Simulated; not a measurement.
ZrC (rock salt, Fm-3m), DFT-LDA with PAW potentials, all energies at zero smearing, with the estimated change up to a 700 eV cutoff added, with one set of potentials and settings (totals compare only within such a set). Cell of 2 atoms (1 Zr, 1 C): -4322.326 eV.

| element | reference phase | E (eV/atom) |
|---|---|---|
| Zr | P6/mmm, 3 atoms in the cell | -4077.4793 |
| C | Fd-3m, 2 atoms in the cell | -242.9976 |

Formation energy per atom, worked out: (-4322.326 − 1×(-4077.4793) − 1×(-242.9976))/2 = -0.924 eV/atom (-89 kJ per mol of atoms), at 0 K, without zero-point energy or fitted corrections.

Measured, for comparison: ΔH_f (eV/atom) -1.02 [room temperature; 298 K; as given in Amanda Wang, Ryan Kingsbury, Matthew McDermott et al., Scientific Reports (2021), doi:10.1038/s41598-021-94550-5] against -0.92. The calculation is for a static lattice.

Symmetry was held in the LDA relaxation; of distortions, only those at the zone centre were tested. The run is not spin-polarised. The references are the lowest solids computed at this level, not always the standard phases.

Potentials: the later of the program's two PAW sets.
